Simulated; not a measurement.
bcc Cs, treated with RPBE (plane waves, PAW).

Settings: plane-wave cutoff 520 eV, 14×14×14 k mesh, Fermi–Dirac smearing 0.05 eV, scalar-relativistic PAW data made under PBE.

Pressure at four volumes; x = ln(V/131.642 Å³). One pressure is withheld.

| V (Å³/atom) | x | P (GPa) |
|---|---|---|
| 123.743 | -0.0619 | 0.115 |
| 131.642 | 0.0000 | 0.000 |
| 136.908 | 0.0392 | -0.060 |
| 139.540 | 0.0583 | ? |

Question: Pass a parabola P(x) through the three rows shown, estimate the bulk modulus and its pressure derivative near zero pressure, and predict the withheld pressure.

Answer: Slopes between the rows: (0.000 − (0.115))/(0.0000 − (-0.0619)) = -1.86 and (-0.060 − (0.000))/(0.0392 − (0.0000)) = -1.53 GPa. Their difference over the span 0.1011 is c = 0.33/0.1011 = 3.3 GPa, so P(x) = 0.115 + (-1.86)(x − (-0.0619)) + 3.3 (x − (-0.0619))(x − (0.0000)). At the middle row B = −dP/dx = −[-1.86 + 3.3 × 0.0619] = 1.7 GPa, and B′ = dB/dP = 2c/B = 3.9. At x = 0.0583 the parabola gives -0.085 GPa; the run gives -0.086 GPa. The Birch–Murnaghan fit to the energies at all volumes has B0 = 1.7 GPa and B′ = 3.6.

Measured, for comparison: bulk modulus 2.1 GPa (corrected for temperature and zero-point phonon effects, sources range from 2.1 to 2.3; as tabulated in Levämäki et al. (2014), arXiv:1402.3671). Computed less measured: bulk modulus -19 % (-19 % to -26 % over the range).

Note: the cell is over a tenth larger than the published one. Caesium is bcc at ambient pressure, so the phase is the right one; RPBE tends to bind soft metals too weakly, which gives too large a cell and too low a bulk modulus.

Spin–orbit coupling is not included.
